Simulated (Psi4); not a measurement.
# HCN (hydrogen cyanide) at HF/cc-pVTZ

Aim: the vertical singlet–triplet gap of HCN (hydrogen cyanide) at HF/cc-pVTZ, from 2 runs. 

The results are computed with Psi4 1.11.

1 further run of the same task is left out (set aside as unsound or not needed).

**What was measured.**

NIST CCCBDB quotes, for the gas: dipole moment 2.98 D.

The runs below are set against these values where they give the same quantity.

### Step 1. The molecule

HCN has 3 atoms, charge 0, and is taken as a singlet. SMILES: `C#N`. The shape is that of a PBE0-D4/def2-TZVP optimisation.

Bond lengths: C1–N2 1.146 Å, C1–H3 1.069 Å. Angles: N2–C1–H3 180.0°.

### Step 2. The energy at HF/cc-pVTZ

Input file job.json:

```json
{
 "schema_name": "qcschema_input",
 "schema_version": 1,
 "molecule": {
  "schema_name": "qcschema_molecule",
  "schema_version": 2,
  "symbols": ["C", "N", "H"],
  "geometry": [-0.01058247, -0.04610932, -0.01058247, 0.47621098, 2.00499942, 0.48225811, -0.46562852, -1.9588901, -0.47148667],
  "molecular_charge": 0,
  "molecular_multiplicity": 1,
  "fix_symmetry": "c1"
 },
 "driver": "energy",
 "model": {
  "method": "scf",
  "basis": "cc-pVTZ"
 },
 "keywords": {
  "puream": true,
  "e_convergence": 1e-09,
  "d_convergence": 1e-08,
  "scf_type": "pk",
  "scf_properties": ["MAYER_INDICES", "WIBERG_LOWDIN_INDICES", "QUADRUPOLE"]
 }
}
```

Launch:

```
$ psi4 --qcschema job.json -n 1 --memory 1600MB
```

stdout:

```text
[...]
  Running in c1 symmetry.
[...]
  Nuclear repulsion =   24.044168538358168
[...]
  Multiplicity = 1
[...]
  Nalpha       = 7
  Nbeta        = 7
[...]
    Number of basis functions: 74
[...]
   @RHF iter   1:   -92.85513144179288   -8.87752e-01   4.59623e-03 ADIIS/DIIS
[...]
   @RHF iter  10:   -92.90896438860653   -8.24230e-13   1.53524e-09 DIIS
[...]
    Orbital Energies [Eh]
    ---------------------
    Doubly Occupied:
       1A    -15.595243     2A    -11.288030     3A     -1.238950
       4A     -0.809514     5A     -0.580495     6A     -0.497833
       7A     -0.497833
[...]
  @RHF Final Energy:   -92.90896438860653
   => Energetics <=
    Nuclear Repulsion Energy =             24.0441685383581678
    One-Electron Energy =                -172.8904715666775473
    Two-Electron Energy =                  55.9373386397128414
    Total Energy =                        -92.9089643886065346
[...]
 Multipole Moments:
 ------------------------------------------------------------------------------------
     Multipole            Electronic (a.u.)      Nuclear  (a.u.)        Total (a.u.)
 ------------------------------------------------------------------------------------
 L = 1.  Multiply by 2.5417464519 to convert [e a0] to [Debye]
 Dipole X            :         -0.0775541            0.4862544            0.4087003
 Dipole Y            :          0.2295145           -1.4432382           -1.2137237
 Dipole Z            :          0.0000000           -0.0000000            0.0000000
 Magnitude           :                                                    1.2806878
 L = 2.  Multiply by 1.3450342976 to convert [e a0^2] to [Debye ang]
 Quadrupole XX       :        -11.1233044            2.5163074           -8.6069970
 Quadrupole XY       :          6.8599091           -7.4761835           -0.6162744
[...]
```

The result, in JSON:

```text
{
 "driver": "energy",
 "model": {
  "method": "scf",
  "basis": "cc-pVTZ"
 },
 "success": true,
 "return_result": -92.90896438860653,
 "properties": {
  "calcinfo_nbasis": 74,
  "calcinfo_nmo": 74,
  "calcinfo_nalpha": 7,
  "calcinfo_nbeta": 7,
  "calcinfo_natom": 3,
  "nuclear_repulsion_energy": 24.044168538358168,
  "return_energy": -92.90896438860653,
  "scf_one_electron_energy": -172.89047156667755,
  "scf_two_electron_energy": 55.93733863971284,
  "scf_dipole_moment": [0.4087002717210332, -1.2137237026514551, 5.645312173855186e-13],
  "scf_total_energy": -92.90896438860653,
  "scf_iterations": 10
 }
}
```

Wall time 5.1 s (1 thread of Intel Xeon Platinum 8259CL at 2.50GHz (Skylake/Cascade Lake), shared host); peak memory 0.27 GiB.

### Step 3. The triplet at the same level

Input file calc.dat:

```
memory 1.6 GB

molecule mol {
  0 3
  C     -0.005600    -0.024400    -0.005600
  N      0.252000     1.061000     0.255200
  H     -0.246400    -1.036600    -0.249500
  units angstrom
  symmetry c1
  no_reorient
  no_com
}

set {
  basis cc-pVTZ
  reference uhf
  puream true
  e_convergence 1e-09
  d_convergence 1e-08
  scf_type pk
  maxiter 100
}

energy('scf')
print_variables()
```

Launch:

```
$ psi4 -n 1 calc.dat calc.out
```

calc.out:

```text
[...]
  Running in c1 symmetry.
[...]
  Nuclear repulsion =   24.044168574042335
[...]
  Multiplicity = 3
[...]
  Nalpha       = 8
  Nbeta        = 6
[...]
    Number of basis functions: 74
[...]
   @UHF iter   1:   -92.60424245931985   -6.36863e-01   3.49591e-03 DIIS/ADIIS
[...]
   @UHF iter  19:   -92.65189532698955   -1.70530e-12   3.28578e-09 DIIS
[...]
   @S^2 Observed:                2.079072217E+00
[...]
    Orbital Energies [Eh]
    ---------------------
    Alpha Occupied:
       1A    -15.657218     2A    -11.280169     3A     -1.306377
       4A     -0.844678     5A     -0.730452     6A     -0.637624
       7A     -0.566218     8A     -0.241992
    Alpha Virtual:
       9A      0.151414    10A      0.164696    11A      0.239446
      12A      0.431326    13A      0.440618    14A      0.466987
      15A      0.576704    16A      0.599451    17A      0.636536
      18A      0.661865    19A      0.825855    20A      0.826779
      21A      0.865015    22A      0.885476    23A      0.987446
      24A      1.114817    25A      1.359324    26A      1.359677
[...]
  @UHF Final Energy:   -92.65189532698955
   => Energetics <=
    Nuclear Repulsion Energy =             24.0441685740423345
    One-Electron Energy =                -172.4168188510277275
    Two-Electron Energy =                  55.7207549499958361
    Total Energy =                        -92.6518953269895462
  UHF NO Occupations:
  HONO-2 :    6  A 1.9684390
  HONO-1 :    7  A 1.0000000
[...]
 Multipole Moments:
 ------------------------------------------------------------------------------------
     Multipole            Electronic (a.u.)      Nuclear  (a.u.)        Total (a.u.)
 ------------------------------------------------------------------------------------
 L = 1.  Multiply by 2.5417464519 to convert [e a0] to [Debye]
 Dipole X            :         -2.8492262            2.8043536           -0.0448726
 Dipole Y            :        -11.9857412           11.7994499           -0.1862912
 Dipole Z            :         -2.8863805            2.8408253           -0.0455552
 Magnitude           :                                                    0.1969600
[...]
```

Wall time 5.7 s (1 thread of Intel Xeon Platinum 8259CL at 2.50GHz (Skylake/Cascade Lake), shared host); peak memory 0.27 GiB.

### Step 4. Results

Level: HF/cc-pVTZ.

| quantity | value |
| --- | --- |
| singlet: total energy | -92.90896 Eh |
| singlet: dipole moment | 3.26 D |
| singlet: HOMO energy | -13.55 eV |
| singlet: LUMO energy | 3.86 eV |
| singlet: HOMO–LUMO gap | 17.41 eV |
| triplet: total energy | -92.65190 Eh |
| triplet: dipole moment | 0.50 D |
| triplet: HOMO energy (highest over α and β) | -6.58 eV |
| triplet: LUMO energy (lowest over α and β) | -0.58 eV |
| triplet: ⟨S²⟩ | 2.079 |
| vertical energy of the triplet above the singlet | 6.995 eV |

At this shape the triplet lies 7.00 eV (675 kJ/mol) above the singlet. At HF/cc-pVTZ: Experiment gives 2.98 D for the dipole moment (NIST CCCBDB), so the computed value is 0.28 D (9 %) too high.
